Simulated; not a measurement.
**SiH (quartet): correlated methods under varied settings at distance Si1–H2 = 2.110 Å**

Aim: run SiH (quartet) at one geometry under a spread of methods and options, and see what each costs and gives.

The runs use an electronic-structure code, Gaussian basis; the settings change from run to run.

18 further runs of the same task are left out: 1 for a mislabelled method, 11 that didn't finish, 6 set aside as unsound or not needed.

### Step 1. The geometry

The geometry derives from a PBE0/def2-TZVP stationary point (not a proven minimum). One bond is set to the value named and the two fragments are kept rigid.

2 atoms, charge 0, spin multiplicity 4.

Atoms are counted from 1 here; the program's logs count them from 0.

No contacts short enough for the rule that draws bonds.

### Step 2. NEVPT2(3,8)/6-31++G**

File in.yaml:

```yaml
crystal:
  periodic: [false, false, false]
  atoms:
    - {symbol: Si, position_ang: [0.000000, 0.000000, 0.000000]}
    - {symbol: H, position_ang: [0.000000, 0.000000, 2.110000]}
basis:
  gaussian: {orbitals: "6-31++G**"}
magnetization: {spin_polarized: false, initial_magnetization: 3}
correlation: {method: sc_nevpt2, electrons: outside_noble_gas, active_space: {window: {electrons: 3, orbitals: 8}}}
```

Launch:

```bash
$ dft run in.yaml --threads 1 --pin off --events-out ev --progress --plain --max-ram 2393MiB
```

Standard output:

```text
Functional definition: HF
  name "HF"
  cite "Fock, Z. Phys. 61, 126 (1930) doi:10.1007/BF01340294"
  parent pbe
  exchange = exact_x
  correlation = 0
244 factors; integrals over basis functions are off by at most 1.4e-3 eV
mean field evaluation 1: about -7872.2520 eV, gradient 5.9e0 eV
mean field evaluation 2: about -7872.2540 eV, gradient 5.9e0 eV
mean field evaluation 4: about -7873.0847 eV, gradient 9.3e-1 eV
mean field evaluation 8: about -7873.1375 eV, gradient 8.8e-2 eV
mean field evaluation 16: about -7864.4778 eV, gradient 6.3e0 eV
mean field evaluation 32: about -7871.6478 eV, gradient 4.9e-3 eV
mean field evaluation 64: about -7866.1476 eV, gradient 3.6e0 eV
mean field -7873.13757848 eV, -289.3324694048 hartree, gradient 2.1e-6 eV, S^2 3.750000; 8 other end points of the search recorded, 0 dependent functions left out
reference -7873.13757848 eV, -289.3324694048 hartree; 9, 6 occupied and 20, 23 virtual orbitals, 244 factors
state -7873.28271776 eV, -289.3378031750 hartree
state -7873.28271776 eV, -289.3378031750 hartree; corrected -7874.46949330 eV, -289.3814163716 hartree
Total energy: -7874.46949330 eV, -289.3814163716 hartree
```

It took 1.4 s on 1 thread of Arm Neoverse V1, shared host.

From the report: 17 determinants; active occupations 1.00, 1.00, 1.00, 0.00, 0.00, 0.00, 0.00, 0.00.

### Step 3. NEVPT2(5,7)/6-31++G**

File in.yaml:

```yaml
crystal:
  periodic: [false, false, false]
  atoms:
    - {symbol: Si, position_ang: [0.000000, 0.000000, 0.000000]}
    - {symbol: H, position_ang: [0.000000, 0.000000, 2.110000]}
basis:
  gaussian: {orbitals: "6-31++G**"}
magnetization: {spin_polarized: false, initial_magnetization: 3}
hamiltonian: {pseudopotentials: {relativity: none}}
correlation: {method: sc_nevpt2, electrons: outside_noble_gas, active_space: {window: {electrons: 5, orbitals: 7}, states: [{multiplicity: 4, weights: [0.5, 1, 0.5]}], root: 1}}
scf: {lower_state_search: light}
output: {forces: true}
```

Same command.

Standard output (excerpt; [...] marks lines left out):

```text
Functional definition: HF
  name "HF"
  cite "Fock, Z. Phys. 61, 126 (1930) doi:10.1007/BF01340294"
  parent pbe
[...]
415 factors; integrals over basis functions are off by at most 1.4e-7 eV
[...]
mean field -7873.13768295 eV, -289.3324732441 hartree, gradient 7.1e-7 eV, S^2 3.750000; 8 other end points of the search recorded, 0 dependent functions left out
reference -7873.13768295 eV, -289.3324732441 hartree; 9, 6 occupied and 20, 23 virtual orbitals, 415 factors
state -7873.96270570 eV, -289.3627922708 hartree
state -7872.44166204 eV, -289.3068949475 hartree
state -7872.30994673 eV, -289.3020544992 hartree
state -7873.96270570 eV, -289.3627922708 hartree; corrected -7874.77113178 eV, -289.3925013815 hartree
state -7872.44166204 eV, -289.3068949475 hartree; corrected -7873.13597603 eV, -289.3324105159 hartree
state -7872.30994673 eV, -289.3020544992 hartree; corrected -7873.12761545 eV, -289.3321032702 hartree
[...]
Total energy: -7873.13597603 eV, -289.3324105159 hartree
Atom 0 at     0.000000     0.000000     0.000000 Å, force     0.000000     0.000000    -2.384070 eV/Å
Atom 1 at     0.000000     0.000000     2.110000 Å, force    -0.000000    -0.000000     2.384070 eV/Å
Dipole moment:    -0.000000    -0.000000     0.016720 e Å
```

Run time: 5.5 s. Hardware: 1 thread of Arm Neoverse V1, shared host.

From the report: 124 determinants; active occupations (of the averaged states) 1.94, 1.01, 0.76, 0.76, 0.52, 0.01, 0.01.

### Step 4. BCCD(T)/STO-3G

File in.yaml:

```yaml
crystal:
  periodic: [false, false, false]
  atoms:
    - {symbol: Si, position_ang: [0.000000, 0.000000, 0.000000]}
    - {symbol: H, position_ang: [0.000000, 0.000000, 2.110000]}
basis:
  gaussian: {orbitals: STO-3G, point_charges: [{charge: -1.00, position_ang: [3.996, 0.838, 0.254]}]}
magnetization: {spin_polarized: true, initial_magnetization: 3}
hamiltonian: {xc: {name: PBE0}}
correlation: {method: bccd_t, electrons: outside_noble_gas, diis_vectors: 4}
scf: {lower_state_search: off}
```

The command is unchanged.

Standard output (excerpt; [...] marks lines left out):

```text
Functional definition: PBE0
  name "PBE0"
  cite "Adamo & Barone, J. Chem. Phys. 110, 6158 (1999) doi:10.1063/1.478522"
  cite "Perdew, Burke & Ernzerhof, Phys. Rev. Lett. 77, 3865 (1996) doi:10.1103/PhysRevLett.77.3865"
  parent pbe
[...]
102 factors; integrals over basis functions are off by at most 5.8e-6 eV
[...]
mean field -7790.90152622 eV, -286.3103502258 hartree, gradient 6.1e-6 eV, S^2 3.763425; 0 other end points of the search recorded, 0 dependent functions left out
5 core orbitals not correlated: weight in the atoms' cores, before any rotation towards them, 1.000 or more for the frozen orbitals, at most 0.000 for the correlated occupied ones
reference -7780.65217103 eV, -285.9336933697 hartree; 4, 1 occupied and 1, 4 virtual orbitals, 102 factors
second order -0.27575973 eV of doubles, -0.06837206 eV of singles
cycle   1  -0.50251788 eV  change   -1.6e-1 eV  update   5.0e-2
[...]
cycle  14  -0.72332763 eV  change   -1.2e-7 eV  update   6.2e-6
perturbative correction 0.00000000 eV, 0.0000000000 hartree
Total energy: -7781.37549865 eV, -285.9602751697 hartree
Checks for a lower state left out: stability, starts, cluster_reference, orbital_swaps, neighbouring_geometries, increment
```

Run time: 0.21 s. Hardware: 1 thread of Arm Neoverse V1, shared host.

From the report: ⟨S²⟩ of the determinant 3.763 (pure quartet: 3.75); correlation -0.7233 eV; largest double amplitude 0.20.

### Step 5. CCSDT on ROHF/def2-TZVP

File in.yaml:

```yaml
crystal:
  periodic: [false, false, false]
  atoms:
    - {symbol: Si, position_ang: [0.000000, 0.000000, 0.000000]}
    - {symbol: H, position_ang: [0.000000, 0.000000, 2.110000]}
basis:
  gaussian: {orbitals: def2-TZVP}
magnetization: {spin_polarized: false, initial_magnetization: 3}
correlation: {method: ccsdt, electrons: valence}
```

Same command.

Standard output (excerpt; [...] marks lines left out):

```text
Functional definition: HF
  name "HF"
  cite "Fock, Z. Phys. 61, 126 (1930) doi:10.1007/BF01340294"
  parent pbe
[...]
468 factors; integrals over basis functions are off by at most 2.2e-7 eV
[...]
mean field -7873.67421407 eV, -289.3521903990 hartree, gradient 2.5e-6 eV, S^2 3.750000; 3 other end points of the search recorded, 0 dependent functions left out
[...]
determinant -7873.67421407 eV, -289.3521903990 hartree, with singles and doubles -7876.09631578 eV, -289.4412009951 hartree
determinant -7872.17050077 eV, -289.2969299544 hartree, with singles and doubles -7874.43509377 eV, -289.3801522122 hartree
5 core orbitals not correlated: weight in the atoms' cores, before any rotation towards them, 1.000 or more for the frozen orbitals, at most 0.000 for the correlated occupied ones
reference -7873.67421407 eV, -289.3521903990 hartree; 4, 1 occupied and 34, 37 virtual orbitals, 468 factors
second order -1.72451939 eV of doubles, -0.08426727 eV of singles
cycle   1  -2.17631061 eV  change   -3.7e-1 eV  update   6.6e-2
[...]
cycle  15  -2.50713706 eV  change   -3.2e-7 eV  update   5.2e-7
Total energy: -7876.18135113 eV, -289.4443259865 hartree
```

Run time: 2.6 s. Hardware: 1 thread of Arm Neoverse V1, shared host.

From the report: correlation -2.5071 eV; T1 0.050; largest double amplitude 0.13.

### Step 6. HF/cc-pVTZ

in.yaml, as its differences from that of step 5:

```diff
@@ -6,4 +6,5 @@
 basis:
-  gaussian: {orbitals: def2-TZVP}
+  gaussian: {orbitals: cc-pVTZ}
 magnetization: {spin_polarized: false, initial_magnetization: 3}
-correlation: {method: ccsdt, electrons: valence}
+hamiltonian: {xc: hf}
+output: {orbitals: {seedname: orbitals}}
```

The command is unchanged.

Standard output:

```text
Functional definition: HF
  name "HF"
  cite "Fock, Z. Phys. 61, 126 (1930) doi:10.1007/BF01340294"
  parent pbe
  exchange = exact_x
  correlation = 0
415 factors; their error is unknown
mean field evaluation 1: about -7872.9128 eV, gradient 5.8e0 eV
mean field evaluation 2: about -7873.4969 eV, gradient 2.1e0 eV
mean field evaluation 4: about -7873.6023 eV, gradient 6.2e-1 eV
mean field evaluation 8: about -7873.6285 eV, gradient 4.7e-2 eV
mean field evaluation 16: about -7871.7488 eV, gradient 8.2e0 eV
mean field evaluation 32: about -7871.7481 eV, gradient 8.2e0 eV
mean field -7873.83118945 eV, -289.3579591377 hartree, gradient 6.5e-6 eV, S^2 3.750000; 0 other end points of the search recorded, 0 dependent functions left out
reference -7873.83118945 eV, -289.3579591377 hartree; 9, 6 occupied and 39, 42 virtual orbitals, 415 factors
Total energy: -7873.83118945 eV, -289.3579591377 hartree
```

It took 0.18 s on 1 thread of Arm Neoverse V1, shared host.

### Step 7. CCSDT(Q) on UHF/cc-pVTZ

File in.yaml:

```yaml
crystal:
  periodic: [false, false, false]
  atoms:
    - {symbol: Si, position_ang: [0.000000, 0.000000, 0.000000]}
    - {symbol: H, position_ang: [0.000000, 0.000000, 2.110000]}
basis:
  gaussian: {orbitals: cc-pVTZ}
magnetization: {spin_polarized: true, initial_magnetization: 3}
correlation: {method: ccsdt_q, electrons: outside_noble_gas}
accuracy: high
scf: {lower_state_search: light}
output: {forces: true}
```

Launched as before.

Standard output (excerpt; [...] marks lines left out):

```text
Functional definition: HF
  name "HF"
  cite "Fock, Z. Phys. 61, 126 (1930) doi:10.1007/BF01340294"
  parent pbe
[...]
615 factors; integrals over basis functions are off by at most 3.4e-9 eV
[...]
mean field -7874.03192896 eV, -289.3653361787 hartree, gradient 1.6e-8 eV, S^2 3.801633; 3 other end points of the search recorded, 0 dependent functions left out
determinant -7874.03192896 eV, -289.3653361787 hartree, with singles and doubles -7876.30276215 eV, -289.4487877592 hartree
determinant -7872.43333074 eV, -289.3065887778 hartree, with singles and doubles -7874.64335537 eV, -289.3878056850 hartree
5 core orbitals not correlated: weight in the atoms' cores, before any rotation towards them, 1.000 or more for the frozen orbitals, at most 0.000 for the correlated occupied ones
reference -7874.03192896 eV, -289.3653361787 hartree; 4, 1 occupied and 39, 42 virtual orbitals, 615 factors
second order -1.65272564 eV of doubles, -0.00000000 eV of singles
cycle   1  -2.00743628 eV  change   -3.5e-1 eV  update   6.8e-2
[...]
cycle  26  -2.36520029 eV  change  -1.8e-12 eV  update  4.5e-10
perturbative correction -0.00322992 eV, -0.0001186975 hartree
[...]
Total energy: -7876.40035917 eV, -289.4523743837 hartree
Atom 0 at     0.000000     0.000000     0.000000 Å, force    -0.000000    -0.000000     1.383700 eV/Å
Atom 1 at     0.000000     0.000000     2.110000 Å, force     0.000000     0.000000    -1.383700 eV/Å
Dipole moment:    -0.000000    -0.000000     0.071972 e Å
```

It took 64 s on 1 thread of Arm Neoverse V1, shared host; peak memory 1.4 GiB.

From the report: ⟨S²⟩ of the determinant 3.802 (pure quartet: 3.75); correlation -2.3684 eV; T1 0.034; largest double amplitude 0.12.

### Step 8. The runs in one table

Where basis and cores are those of an earlier FCI/cc-pVTZ run (-7876.3995 eV), and the state is the same kind, the miss against it is given.

| level | correlated | functions | energy (eV) | from FCI (meV) | time |
| --- | --- | --- | --- | --- | --- |
| NEVPT2(3,8)/6-31++G** | outside noble gas | 29 | -7874.4695 |  | 1.4 s |
| NEVPT2(5,7)/6-31++G** (excited root 1 of an average) | outside noble gas | 29 | -7873.1360 |  | 5.5 s |
| BCCD(T)/STO-3G (beside a point charge, on PBE0 orbitals) | outside noble gas | 10 | -7781.3755 |  | 0.21 s |
| CCSDT on ROHF/def2-TZVP | valence | 43 | -7876.1814 |  | 2.6 s |
| HF/cc-pVTZ |  | 48 | -7873.8312 | 2568.3 | 0.18 s |
| CCSDT(Q) on UHF/cc-pVTZ | outside noble gas | 48 | -7876.4004 | -0.9 | 64 s |

### Step 9. Results

| quantity | value |
| --- | --- |
| runs | 6 |
| quickest | HF/cc-pVTZ, 0.18 s |
| slowest | CCSDT(Q) on UHF/cc-pVTZ, 64 s |

**Reading.** Total energies in different bases, with other cores or another treatment of relativity can't be set against each other. CCSDT(Q) on UHF/cc-pVTZ took 353 times as long as HF/cc-pVTZ; the jobs differ in more than the method. Hartree-Fock, CASSCF and CASCI lack dynamic correlation by design.
